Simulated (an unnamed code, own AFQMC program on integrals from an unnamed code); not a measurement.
# AlO (doublet): AFQMC on the coupled-cluster ladder as a fragment species, def2-TZVP

Aim: compute AlO (doublet) with auxiliary-field quantum Monte Carlo on the same integrals as coupled cluster, and set the energies side by side.

Computed with the unnamed code, Gaussian basis, and an in-house AFQMC program on its integrals; all values are calculated. Level: def2-TZVP, frozen cores.

To be run: PBE (unrestricted); r2SCAN (unrestricted); PBE0 (unrestricted); B3LYP (unrestricted); CCSD(T) on UHF; wB97M-V (unrestricted); B2PLYP (unrestricted); CCSDT(Q) on UHF; CCSD(T) on UHF; CCSD(T) on UHF; Phaseless AFQMC, CISD trial on UHF.

1 further run of the same task is left out (it didn't finish). Runs told in other sessions of the task aren't counted.

**1. The geometry**

The geometry is a PBE0/def2-SVP stationary point (not a proven minimum).

2 atoms, charge 0, spin multiplicity 2.

Atoms are counted from 1 here; the program's logs count them from 0.

Bond lengths: Al1–O2 1.633 Å.

**2. PBE (unrestricted)**

Input file in.yaml:

```yaml
crystal:
  periodic: [false, false, false]
  atoms:
    - {symbol: Al, position_ang: [0.708941, -0.856321, 0.541063]}
    - {symbol: O, position_ang: [1.645139, -1.985979, 1.257157]}
basis:
  gaussian: {orbitals: def2-TZVP}
magnetization: {spin_polarized: true, initial_magnetization: 1}
hamiltonian: {xc: {name: PBE}}
output: {orbitals: {seedname: orbitals}}
```

On the command line:

```console
dft run in.yaml --threads 1 --pin off --events-out ev --progress --plain --max-ram 5632MiB --backend cpu
```

The log of the run:

```text
Functional definition: PBE
  name "PBE"
  cite "Perdew, Burke & Ernzerhof, Phys. Rev. Lett. 77, 3865 (1996) doi:10.1103/PhysRevLett.77.3865"
  parent pbe
  parameter kappa = 0.804
  parameter beta = 0.06672455060314922
  exchange = pbe_x(kappa = kappa, mu = beta*pi^2/3)
  correlation = pbe_c(beta = beta)
410 factors; their error is unknown
mean field evaluation 1: about -8623.2845 eV, gradient 6.0e1 eV
mean field evaluation 2: about -8404.4595 eV, gradient 1.3e2 eV
mean field evaluation 4: about -8631.7479 eV, gradient 3.6e1 eV
mean field evaluation 8: about -8638.1605 eV, gradient 2.7e-1 eV
mean field evaluation 16: about -8638.1564 eV, gradient 1.1e-4 eV
mean field evaluation 32: about -8637.0488 eV, gradient 9.6e0 eV
mean field -8638.15644934 eV, -317.4463943606 hartree, gradient 2.4e-5 eV, S^2 0.754687; 4 other end points of the search recorded, 0 dependent functions left out
reference -8638.15647738 eV, -317.4463953909 hartree; 11, 10 occupied and 57, 58 virtual orbitals, 410 factors
Total energy: -8638.15647738 eV, -317.4463953909 hartree
```

Run time: 1.4 s. Hardware: 1 thread of AMD EPYC 7R13 (Zen 3), shared host; peak memory 1.9 GiB.

From the report: ⟨S²⟩ of the determinant 0.755 (pure doublet: 0.75).

**3. r2SCAN (unrestricted)**

Changes to in.yaml since step 2:

```diff
@@ -8,3 +8,2 @@
 magnetization: {spin_polarized: true, initial_magnetization: 1}
-hamiltonian: {xc: {name: PBE}}
-output: {orbitals: {seedname: orbitals}}
+hamiltonian: {xc: {name: r2SCAN}}
```

Launched as before.

The log of the run:

```text
Functional definition: r2SCAN
  name "r2SCAN"
  cite "Furness, Kaplan, Ning, Perdew & Sun, J. Phys. Chem. Lett. 11, 8208 (2020) doi:10.1021/acs.jpclett.0c02405"
  cite "Furness, Kaplan, Ning, Perdew & Sun, J. Phys. Chem. Lett. 11, 9248 (2020) doi:10.1021/acs.jpclett.0c03077"
  parent r2scan
  parameter k0 = 0.174
  parameter k1 = 0.065
  parameter a1 = 4.9479
  exchange = r2scan_x(k0 = k0, k1 = k1, a1 = a1)
  correlation = r2scan_c
410 factors; their error is unknown
mean field evaluation 1: about -8628.7194 eV, gradient 5.6e1 eV
mean field evaluation 2: about -8418.4159 eV, gradient 1.3e2 eV
mean field evaluation 4: about -8638.7734 eV, gradient 2.6e1 eV
mean field evaluation 8: about -8642.0342 eV, gradient 4.8e-1 eV
mean field evaluation 16: about -8642.0310 eV, gradient 6.2e-4 eV
mean field evaluation 32: about -8641.0870 eV, gradient 1.5e0 eV
mean field -8642.03095693 eV, -317.5887798882 hartree, gradient 9.8e-6 eV, S^2 0.761964; 4 other end points of the search recorded, 0 dependent functions left out
reference -8642.03096910 eV, -317.5887803353 hartree; 11, 10 occupied and 57, 58 virtual orbitals, 410 factors
Total energy: -8642.03096910 eV, -317.5887803353 hartree
```

It took 3.2 s on 1 thread of AMD EPYC 7R13 (Zen 3), shared host; peak memory 1.9 GiB.

From the report: ⟨S²⟩ of the determinant 0.762 (pure doublet: 0.75).

**4. PBE0 (unrestricted)**

Changes to in.yaml since step 3:

```diff
@@ -8,2 +8,3 @@
 magnetization: {spin_polarized: true, initial_magnetization: 1}
-hamiltonian: {xc: {name: r2SCAN}}
+hamiltonian: {xc: {name: PBE0}}
+output: {orbitals: {seedname: orbitals}}
```

Same command.

The log of the run:

```text
Functional definition: PBE0
  name "PBE0"
  cite "Adamo & Barone, J. Chem. Phys. 110, 6158 (1999) doi:10.1063/1.478522"
  cite "Perdew, Burke & Ernzerhof, Phys. Rev. Lett. 77, 3865 (1996) doi:10.1103/PhysRevLett.77.3865"
  parent pbe
  parameter a = 0.25
  parameter kappa = 0.804
  parameter beta = 0.06672455060314922
  exchange = (1 - a)*pbe_x(kappa = kappa, mu = beta*pi^2/3) + a*exact_x
  correlation = pbe_c(beta = beta)
430 factors; their error is unknown
mean field evaluation 1: about -8626.4780 eV, gradient 5.3e1 eV
mean field evaluation 2: about -8440.6742 eV, gradient 1.3e2 eV
mean field evaluation 4: about -8638.1087 eV, gradient 5.6e0 eV
mean field evaluation 8: about -8638.3100 eV, gradient 1.4e-1 eV
mean field evaluation 16: about -8638.3279 eV, gradient 9.9e-4 eV
mean field -8638.32786295 eV, -317.4526936945 hartree, gradient 2.5e-5 eV, S^2 0.762198; 1 other end points of the search recorded, 0 dependent functions left out
reference -8638.32788388 eV, -317.4526944638 hartree; 11, 10 occupied and 57, 58 virtual orbitals, 430 factors
Total energy: -8638.32788388 eV, -317.4526944638 hartree
```

Wall time 0.93 s (1 thread of AMD EPYC 7R13 (Zen 3), shared host); peak memory 1.9 GiB.

From the report: ⟨S²⟩ of the determinant 0.762 (pure doublet: 0.75).

**5. B3LYP (unrestricted)**

Changes to in.yaml since step 4:

```diff
@@ -8,3 +8,2 @@
 magnetization: {spin_polarized: true, initial_magnetization: 1}
-hamiltonian: {xc: {name: PBE0}}
-output: {orbitals: {seedname: orbitals}}
+hamiltonian: {xc: {name: B3LYP}}
```

Same command.

The log of the run, cut to the lines that bear on the results:

```text
Functional definition: B3LYP
  name "B3LYP"
  cite "Stephens, Devlin, Chabalowski & Frisch, J. Phys. Chem. 98, 11623 (1994) doi:10.1021/j100096a001"
  cite "Becke, Phys. Rev. A 38, 3098 (1988) doi:10.1103/PhysRevA.38.3098"
  cite "Lee, Yang & Parr, Phys. Rev. B 37, 785 (1988) doi:10.1103/PhysRevB.37.785"
  cite "Vosko, Wilk & Nusair, Can. J. Phys. 58, 1200 (1980) doi:10.1139/p80-159"
[...]
410 factors; their error is unknown
[...]
mean field -8644.37037269 eV, -317.6747518316 hartree, gradient 1.9e-5 eV, S^2 0.759059; 1 other end points of the search recorded, 0 dependent functions left out
reference -8644.37054045 eV, -317.6747579966 hartree; 11, 10 occupied and 57, 58 virtual orbitals, 410 factors
Total energy: -8644.37054045 eV, -317.6747579966 hartree
```

Run time: 0.9 s. Hardware: 1 thread of AMD EPYC 7R13 (Zen 3), shared host; peak memory 1.9 GiB.

From the report: ⟨S²⟩ of the determinant 0.759 (pure doublet: 0.75).

**6. CCSD(T) on UHF**

Changes to in.yaml since step 5:

```diff
@@ -8,2 +8,2 @@
 magnetization: {spin_polarized: true, initial_magnetization: 1}
-hamiltonian: {xc: {name: B3LYP}}
+correlation: {method: ccsd_t, electrons: outside_noble_gas, hamiltonian_folder: ham}
```

On the command line:

```console
dft run in.yaml --threads 1 --pin off --events-out ev --progress --plain --max-ram 16896MiB --backend cuda --devices 0, --max-vram 18GiB
```

The log of the run, cut to the lines that bear on the results:

```text
Functional definition: HF
  name "HF"
  cite "Fock, Z. Phys. 61, 126 (1930) doi:10.1007/BF01340294"
  parent pbe
[...]
432 factors; integrals over basis functions are off by at most 1.1e-3 eV
[...]
mean field -8620.32424364 eV, -316.7910728883 hartree, gradient 2.6e-6 eV, S^2 0.916294; 21 other end points of the search recorded, 0 dependent functions left out
determinant -8620.32424364 eV, -316.7910728883 hartree, with singles and doubles -8627.38678977 eV, -317.0506166713 hartree
determinant -8620.29889930 eV, -316.7901415007 hartree, with singles and doubles -8627.34278937 eV, -317.0489996863 hartree
determinant -8619.97930452 eV, -316.7783966091 hartree, with singles and doubles -8627.86006025 eV, -317.0680090406 hartree
determinant -8617.90866582 eV, -316.7023020406 hartree, with singles and doubles -8624.00582749 eV, -316.9263685993 hartree
determinant -8617.20253564 eV, -316.6763522353 hartree, with singles and doubles -8623.72290154 eV, -316.9159712622 hartree
determinant -8620.32424364 eV, -316.7910728883 hartree, with singles and doubles -8627.29286542 eV, -317.0471650151 hartree
determinant -8620.29889930 eV, -316.7901415007 hartree, with singles and doubles -8627.29791270 eV, -317.0473504991 hartree
determinant -8619.97930452 eV, -316.7783966091 hartree, with singles and doubles -8627.89747232 eV, -317.0693839086 hartree
6 core orbitals not correlated: weight in the atoms' cores, before any rotation towards them, 1.000 or more for the frozen orbitals, at most 0.000 for the correlated occupied ones
reference -8619.97930452 eV, -316.7783966091 hartree; 5, 4 occupied and 57, 58 virtual orbitals, 432 factors
second order -7.07740368 eV of doubles, -0.00000000 eV of singles
cycle   1  -7.91816798 eV  change   -1.8e-7 eV  update   2.7e-6
perturbative correction -0.36658617 eV, -0.0134717934 hartree
Total energy: -8628.26405867 eV, -317.0828557087 hartree
```

Wall time 12 s (1 × NVIDIA H100 80GB HBM3 with 1 thread of AMD EPYC 7R13 (Zen 3), shared host); peak host memory 1.9 GiB.

From the report: ⟨S²⟩ of the determinant 0.807 (pure doublet: 0.75); correlation -8.2848 eV; T1 0.102; largest double amplitude 0.08.

This run also writes the integrals to the folder ham.

**7. wB97M-V (unrestricted)**

Changes to in.yaml since step 6:

```diff
@@ -8,2 +8,3 @@
 magnetization: {spin_polarized: true, initial_magnetization: 1}
-correlation: {method: ccsd_t, electrons: outside_noble_gas, hamiltonian_folder: ham}
+hamiltonian: {xc: {name: wB97M-V}}
+output: {orbitals: {seedname: orbitals}}
```

On the command line:

```console
dft run in.yaml --threads 1 --pin off --events-out ev --progress --plain --max-ram 5632MiB --backend cpu
```

The log of the run, cut to the lines that bear on the results:

```text
Functional definition: wB97M-V
  name "wB97M-V"
  cite "Mardirossian & Head-Gordon, J. Chem. Phys. 144, 214110 (2016) doi:10.1063/1.4952647"
  cite "Becke, J. Chem. Phys. 107, 8554 (1997) doi:10.1063/1.475007"
  cite "Vydrov & Van Voorhis, J. Chem. Phys. 133, 244103 (2010) doi:10.1063/1.3521275"
  # Of w^i u^j: cxij and so on, Table III.
[...]
  gx(w, u) = 1 - cx + cx01*u + cx10*w
  gss(w, u) = css00 + css04*u^4 + css10*w + css20*w^2 + css43*w^4*u^3
  gos(w, u) = cos00 + cos10*w + (cos20 + cos21*u)*w^2 + (cos60 + cos61*u)*w^6
[...]
      + integral(e_c_pw_mod_opposite_spin*gos(b97_w_opposite, b97_u_opposite)) + vv10(b, c)
410 factors; their error is unknown
90 factors; integrals over basis functions are off by at most 7.5e-5 eV
[...]
mean field -8642.74667572 eV, -317.6150820685 hartree, gradient 9.9e-6 eV, S^2 0.760037; 1 other end points of the search recorded, 0 dependent functions left out
reference -8642.74670863 eV, -317.6150832781 hartree; 11, 10 occupied and 57, 58 virtual orbitals, 410 factors
Total energy: -8642.74670863 eV, -317.6150832781 hartree
```

It took 7 s on 1 thread of AMD EPYC 7R13 (Zen 3), shared host; peak memory 1.9 GiB.

From the report: ⟨S²⟩ of the determinant 0.760 (pure doublet: 0.75).

**8. B2PLYP (unrestricted)**

Changes to in.yaml since step 7:

```diff
@@ -8,3 +8,3 @@
 magnetization: {spin_polarized: true, initial_magnetization: 1}
-hamiltonian: {xc: {name: wB97M-V}}
-output: {orbitals: {seedname: orbitals}}
+hamiltonian: {xc: {name: B2PLYP}}
+correlation: {electrons: outside_noble_gas}
```

Launched as before.

The log of the run, cut to the lines that bear on the results:

```text
Functional definition: B2PLYP
  name "B2PLYP"
  cite "Grimme, J. Chem. Phys. 124, 034108 (2006) doi:10.1063/1.2148954"
  cite "Becke, Phys. Rev. A 38, 3098 (1988) doi:10.1103/PhysRevA.38.3098"
  cite "Lee, Yang & Parr, Phys. Rev. B 37, 785 (1988) doi:10.1103/PhysRevB.37.785"
[...]
432 factors; integrals over basis functions are off by at most 1.1e-3 eV
[...]
mean field -8636.66044045 eV, -317.3914170477 hartree, gradient 3.8e-6 eV, S^2 0.778169; 6 other end points of the search recorded, 0 dependent functions left out
6 core orbitals not correlated: weight in the atoms' cores, before any rotation towards them, 1.000 or more for the frozen orbitals, at most 0.000 for the correlated occupied ones
reference -8636.66054676 eV, -317.3914209546 hartree; 5, 4 occupied and 57, 58 virtual orbitals, 432 factors
second order -10.03047423 eV of doubles, -0.00000000 eV of singles
Total energy: -8639.36877480 eV, -317.4909464995 hartree
```

Run time: 3.2 s. Hardware: 1 thread of AMD EPYC 7R13 (Zen 3), shared host; peak memory 1.9 GiB.

From the report: ⟨S²⟩ of the determinant 0.778 (pure doublet: 0.75).

(Part 1 of 2 ends here.)
